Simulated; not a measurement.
**AlBH₂ (triplet): one geometry, many settings at scale of all distances = 1.000**

What do other methods and options give for AlBH₂ (triplet) at this geometry, and how long do they take?

Method: the settings change from run to run; program: unnamed code, Gaussian basis.

17 further runs of the same task are left out: 16 that didn't finish, 1 set aside as unsound or not needed.

## Step 1: What is computed

The geometry derives from a PBE0/def2-TZVP stationary point (not a proven minimum). All distances are scaled together.

4 atoms, charge 0, spin multiplicity 3.

Atoms are counted from 1 here; the program's logs count them from 0.

Bond lengths: B1–Al2 1.909 Å, B1–H3 1.183 Å, Al2–H4 1.571 Å. Angles: Al2–B1–H3 180.0°, B1–Al2–H4 180.0°.

As a file:

```
B     0.0000    0.0000    1.0513
Al    0.0000    0.0000   -0.8575
H     0.0000    0.0000    2.2344
H     0.0000    0.0000   -2.4283
```

## Step 2: MP2 on UHF/6-31G

The input, in.yaml:

```yaml
crystal:
  periodic: [false, false, false]
  atoms:
    - {symbol: B, position_ang: [0.000000, 0.000000, 1.051329]}
    - {symbol: Al, position_ang: [0.000000, 0.000000, -0.857484]}
    - {symbol: H, position_ang: [0.000000, 0.000000, 2.234417]}
    - {symbol: H, position_ang: [0.000000, 0.000000, -2.428262]}
basis:
  gaussian: {orbitals: 6-31G}
magnetization: {spin_polarized: true, initial_magnetization: 2}
correlation: {method: mp2, electrons: all}
output: {forces: true}
```

The run is started by

```
$ dft run in.yaml --threads 1 --pin off --events-out ev --progress --plain --max-ram 2393MiB
```

Output:

```text
Functional definition: HF
  name "HF"
  cite "Fock, Z. Phys. 61, 126 (1930) doi:10.1007/BF01340294"
  parent pbe
  exchange = exact_x
  correlation = 0
328 factors; integrals over basis functions are off by at most 2.4e-4 eV
mean field evaluation 1: about -7281.1981 eV, gradient 7.8e0 eV
mean field evaluation 2: about -7281.2027 eV, gradient 7.8e0 eV
mean field evaluation 4: about -7281.9910 eV, gradient 9.9e-1 eV
mean field evaluation 8: about -7282.0097 eV, gradient 1.9e-3 eV
mean field evaluation 16: about -7281.9879 eV, gradient 4.9e-1 eV
mean field -7282.00972751 eV, -267.6089215626 hartree, gradient 1.8e-6 eV, S^2 2.017282; 2 other end points of the search recorded, 0 dependent functions left out
reference -7282.00972751 eV, -267.6089215626 hartree; 11, 9 occupied and 15, 17 virtual orbitals, 328 factors
second order -2.08743182 eV of doubles, -0.00000000 eV of singles
the calculation of the forces begins
Total energy: -7284.09715933 eV, -267.6856332669 hartree
Atom 0 at     0.000000     0.000000     1.051329 Å, force     0.000000    -0.000000     0.604424 eV/Å
Atom 1 at     0.000000     0.000000    -0.857484 Å, force    -0.000000     0.000000    -0.453190 eV/Å
Atom 2 at     0.000000     0.000000     2.234417 Å, force    -0.000000     0.000000     0.093688 eV/Å
Atom 3 at     0.000000     0.000000    -2.428262 Å, force     0.000000     0.000000    -0.244922 eV/Å
Dipole moment:    -0.000000    -0.000000    -0.257250 e Å
```

Run time: 0.57 s. Hardware: 1 thread of Arm Neoverse N1, shared host.

From the report: ⟨S²⟩ of the determinant 2.017 (pure triplet: 2.00).

## Step 3: MP2 on ROHF/6-31G

Changes to in.yaml since step 2:

```diff
@@ -9,4 +9,5 @@
   gaussian: {orbitals: 6-31G}
-magnetization: {spin_polarized: true, initial_magnetization: 2}
+magnetization: {spin_polarized: false, initial_magnetization: 2}
 correlation: {method: mp2, electrons: all}
-output: {forces: true}
+accuracy: high
+scf: {lower_state_search: off}
```

The command is unchanged.

Output:

```text
Functional definition: HF
  name "HF"
  cite "Fock, Z. Phys. 61, 126 (1930) doi:10.1007/BF01340294"
  parent pbe
  exchange = exact_x
  correlation = 0
these checks for a lower state are left out or cut short: stability, starts, cluster_reference, orbital_swaps, neighbouring_geometries, increment
572 factors; integrals over basis functions are off by at most 3.0e-9 eV
mean field evaluation 1: about -7281.2488 eV, gradient 9.8e0 eV
mean field evaluation 2: about -7281.2532 eV, gradient 9.8e0 eV
mean field evaluation 4: about -7281.9164 eV, gradient 9.4e-1 eV
mean field evaluation 8: about -7281.9225 eV, gradient 5.0e-4 eV
mean field -7281.92254942 eV, -267.6057178269 hartree, gradient 2.6e-8 eV, S^2 2.000000; 0 other end points of the search recorded, 0 dependent functions left out
reference -7281.92254942 eV, -267.6057178269 hartree; 11, 9 occupied and 15, 17 virtual orbitals, 572 factors
second order -2.10537459 eV of doubles, -0.04206109 eV of singles
Total energy: -7284.06998510 eV, -267.6846346325 hartree
Checks for a lower state left out: stability, starts, cluster_reference, orbital_swaps, neighbouring_geometries, increment
```

It took 0.42 s on 1 thread of Arm Neoverse N1, shared host.

## Step 4: BCCD(T) on ROHF/6-31G

Changes to in.yaml since step 3:

```diff
@@ -10,4 +10,4 @@
 magnetization: {spin_polarized: false, initial_magnetization: 2}
-correlation: {method: mp2, electrons: all}
+correlation: {method: bccd_t, electrons: outside_noble_gas}
 accuracy: high
-scf: {lower_state_search: off}
+output: {forces: true}
```

Launched as before.

Output (excerpt; [...] marks lines left out):

```text
Functional definition: HF
  name "HF"
  cite "Fock, Z. Phys. 61, 126 (1930) doi:10.1007/BF01340294"
  parent pbe
[...]
572 factors; integrals over basis functions are off by at most 3.0e-9 eV
[...]
mean field -7281.92254942 eV, -267.6057178269 hartree, gradient 2.6e-8 eV, S^2 2.000000; 4 other end points of the search recorded, 0 dependent functions left out
[...]
determinant -7281.92254942 eV, -267.6057178269 hartree, with singles and doubles -7284.60218220 eV, -267.7041925152 hartree
determinant -7279.17353298 eV, -267.5046933361 hartree, with singles and doubles -7281.51501627 eV, -267.5907412598 hartree
determinant -7278.65927877 eV, -267.4857948424 hartree, with singles and doubles -7281.23364119 eV, -267.5804009165 hartree
6 core orbitals not correlated: weight in the atoms' cores, before any rotation towards them, 1.000 or more for the frozen orbitals, at most 0.000 for the correlated occupied ones
reference -7281.92254942 eV, -267.6057178269 hartree; 5, 3 occupied and 15, 17 virtual orbitals, 572 factors
second order -1.97143620 eV of doubles, -0.04180368 eV of singles
cycle   1  -2.67709100 eV  change    2.5e-3 eV  update   4.5e-3
[...]
cycle  20  -2.67508494 eV  change  -6.1e-11 eV  update  5.0e-10
perturbative correction -0.07156021 eV, -0.0026297893 hartree
[...]
Total energy: -7284.66919458 eV, -267.7066551746 hartree
Atom 0 at     0.000000     0.000000     1.051329 Å, force     0.000000    -0.000000     0.604136 eV/Å
Atom 1 at     0.000000     0.000000    -0.857484 Å, force    -0.000000     0.000000    -0.464784 eV/Å
Atom 2 at     0.000000     0.000000     2.234417 Å, force    -0.000000    -0.000000     0.311325 eV/Å
Atom 3 at     0.000000     0.000000    -2.428262 Å, force     0.000000    -0.000000    -0.450677 eV/Å
Dipole moment:     0.000000     0.000000    -0.239473 e Å
```

It took 3.2 s on 1 thread of Arm Neoverse N1, shared host.

From the report: correlation -2.7466 eV; largest double amplitude 0.10.

## Step 5: CCSD(T)/6-31G

Changes to in.yaml since step 4:

```diff
@@ -10,4 +10,4 @@
 magnetization: {spin_polarized: false, initial_magnetization: 2}
-correlation: {method: bccd_t, electrons: outside_noble_gas}
-accuracy: high
+hamiltonian: {xc: {name: r2SCAN}}
+correlation: {method: ccsd_t, electrons: all, diis_vectors: 2}
 output: {forces: true}
```

Same command.

Output (excerpt; [...] marks lines left out):

```text
Functional definition: r2SCAN
  name "r2SCAN"
  cite "Furness, Kaplan, Ning, Perdew & Sun, J. Phys. Chem. Lett. 11, 8208 (2020) doi:10.1021/acs.jpclett.0c02405"
  cite "Furness, Kaplan, Ning, Perdew & Sun, J. Phys. Chem. Lett. 11, 9248 (2020) doi:10.1021/acs.jpclett.0c03077"
  parent r2scan
[...]
328 factors; integrals over basis functions are off by at most 2.4e-4 eV
[...]
mean field -7299.90183102 eV, -268.2664442388 hartree, gradient 6.3e-6 eV, S^2 2.000000; 0 other end points of the search recorded, 0 dependent functions left out
[...]
reference -7281.74094370 eV, -267.5990439399 hartree; 11, 9 occupied and 15, 17 virtual orbitals, 328 factors
second order -2.23158454 eV of doubles, -0.18510550 eV of singles
cycle   1  -2.78196106 eV  change   -3.7e-1 eV  update   5.8e-2
[...]
cycle  15  -2.98063045 eV  change    3.0e-7 eV  update   1.4e-6
perturbative correction -0.07913605 eV, -0.0029081963 hartree
[...]
Total energy: -7284.80071021 eV, -267.7114882848 hartree
Atom 0 at     0.000000     0.000000     1.051329 Å, force     0.000000    -0.000000     0.603548 eV/Å
Atom 1 at     0.000000     0.000000    -0.857484 Å, force     0.000000     0.000000    -0.468774 eV/Å
Atom 2 at     0.000000     0.000000     2.234417 Å, force    -0.000000     0.000000     0.304599 eV/Å
Atom 3 at     0.000000     0.000000    -2.428262 Å, force    -0.000000    -0.000000    -0.439372 eV/Å
Dipole moment:     0.000000    -0.000000    -0.241056 e Å
```

Run time: 7.5 s. Hardware: 1 thread of Arm Neoverse N1, shared host.

From the report: correlation -3.0598 eV; T1 0.015; largest double amplitude 0.10. The orbitals are Kohn-Sham ones, so correlation energy and T1 don't compare with those on Hartree-Fock orbitals.

## Step 6: MP2 on ROHF/STO-3G

Changes to in.yaml since step 5:

```diff
@@ -8,6 +8,4 @@
 basis:
-  gaussian: {orbitals: 6-31G}
+  gaussian: {orbitals: STO-3G, fitting: {mean_field: def2-universal-jkfit}}
 magnetization: {spin_polarized: false, initial_magnetization: 2}
-hamiltonian: {xc: {name: r2SCAN}}
-correlation: {method: ccsd_t, electrons: all, diis_vectors: 2}
-output: {forces: true}
+correlation: {method: mp2, electrons: all}
```

Launched as before.

Output:

```text
Functional definition: HF
  name "HF"
  cite "Fock, Z. Phys. 61, 126 (1930) doi:10.1007/BF01340294"
  parent pbe
  exchange = exact_x
  correlation = 0
239 factors; integrals over basis functions are off by at most 7.0e-3 eV
mean field evaluation 1: about -7191.7442 eV, gradient 1.6e1 eV
mean field evaluation 2: about -7192.4472 eV, gradient 9.0e0 eV
mean field evaluation 4: about -7193.0037 eV, gradient 6.7e-1 eV
mean field evaluation 8: about -7193.0068 eV, gradient 8.6e-7 eV
mean field -7193.00680174 eV, -264.3381243690 hartree, gradient 8.6e-7 eV, S^2 2.000000; 0 other end points of the search recorded, 0 dependent functions left out
reference -7193.00680174 eV, -264.3381243690 hartree; 11, 9 occupied and 5, 7 virtual orbitals, 239 factors
second order -1.97272329 eV of doubles, -0.08297341 eV of singles
Total energy: -7195.06249844 eV, -264.4136698292 hartree
```

Run time: 0.15 s. Hardware: 1 thread of Arm Neoverse N1, shared host.

## Step 7: CASSCF(2,9)/def2-SVP

Changes to in.yaml since step 6:

```diff
@@ -8,4 +8,5 @@
 basis:
-  gaussian: {orbitals: STO-3G, fitting: {mean_field: def2-universal-jkfit}}
+  gaussian: {orbitals: def2-SVP}
 magnetization: {spin_polarized: false, initial_magnetization: 2}
-correlation: {method: mp2, electrons: all}
+hamiltonian: {pseudopotentials: {relativity: none}}
+correlation: {active_space: {window: {electrons: 2, orbitals: 9}, states: [{multiplicity: 3, weights: [1, 1, 1]}]}}
```

Launched as before.

Output:

```text
Functional definition: HF
  name "HF"
  cite "Fock, Z. Phys. 61, 126 (1930) doi:10.1007/BF01340294"
  parent pbe
  exchange = exact_x
  correlation = 0
673 factors; integrals over basis functions are off by at most 2.2e-7 eV
mean field evaluation 1: about -7279.4474 eV, gradient 1.2e1 eV
mean field evaluation 2: about -7279.4630 eV, gradient 1.2e1 eV
mean field evaluation 4: about -7280.3332 eV, gradient 1.8e0 eV
mean field evaluation 8: about -7280.3533 eV, gradient 2.3e-4 eV
mean field -7280.35334894 eV, -267.5480507728 hartree, gradient 7.3e-6 eV, S^2 2.000000; 0 other end points of the search recorded, 0 dependent functions left out
reference -7280.35334894 eV, -267.5480507728 hartree; 11, 9 occupied and 31, 33 virtual orbitals, 673 factors
state -7280.55801407 eV, -267.5555720777 hartree
state -7277.57748785 eV, -267.4460397592 hartree
state -7277.57733568 eV, -267.4460341672 hartree
Total energy: -7278.57094587 eV, -267.4825486680 hartree
```

Wall time 21 s (1 thread of Arm Neoverse N1, shared host).

From the report: 81 determinants; active occupations (of the averaged states) 0.67, 0.65, 0.35, 0.33, 0.00, 0.00, 0.00, 0.00, 0.00.

## Step 8: All runs side by side

Where basis and cores are those of an earlier FCI/6-31G run (-7284.7003 eV), and the state is the same kind, the miss against it is given.

| level | correlated | functions | energy (eV) | from FCI (meV) | time |
| --- | --- | --- | --- | --- | --- |
| MP2 on UHF/6-31G | all | 26 | -7284.0972 |  | 0.57 s |
| MP2 on ROHF/6-31G | all | 26 | -7284.0700 |  | 0.42 s |
| BCCD(T) on ROHF/6-31G | outside noble gas | 26 | -7284.6692 | 31.1 | 3.2 s |
| CCSD(T)/6-31G (on r2SCAN orbitals) | all | 26 | -7284.8007 |  | 7.5 s |
| MP2 on ROHF/STO-3G | all | 16 | -7195.0625 |  | 0.15 s |
| CASSCF(2,9)/def2-SVP (mean of several states) |  | 42 | -7278.5709 |  | 21 s |

## Step 9: What came out

| quantity | value |
| --- | --- |
| runs | 6 |
| quickest | MP2 on ROHF/STO-3G, 0.15 s |
| slowest | CASSCF(2,9)/def2-SVP (mean of several states), 21 s |

What this shows: Total energies in different bases, with other cores or another treatment of relativity can't be set against each other. CASSCF(2,9)/def2-SVP (mean of several states) took 140 times as long as MP2 on ROHF/STO-3G; the jobs differ in more than the method.
